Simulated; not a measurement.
**Question.** KF (rock salt, space group No. 225) is relaxed with DFT-LDA with PAW potentials. What lattice parameters of the conventional cell result?

**Answer.** a = 5.163 Å.

**Question.** Is it a metal or does it have a gap at this level?

**Answer.** A gap of 6.37 eV, direct.

Measured, for comparison: gap (eV) 10.90 [temperature not stated; as given in David Koller, Peter Blaha, Fabien Tran, Journal of Physics Condensed Matter (2013), arXiv:1304.4470] against 6.37; a (Å) 5.311 [0 K or low temperature; as given in Klaus Doll, Hermann Stoll, Physical review. B, Condensed matter (1997), arXiv:cond-mat/9707218] against 5.163. The calculation is for a static lattice.

Space group Fm-3m (rock salt). Symmetry was held in the LDA relaxation; phonons on a q-mesh show no instability.

Potentials: the later of the program's two PAW sets.
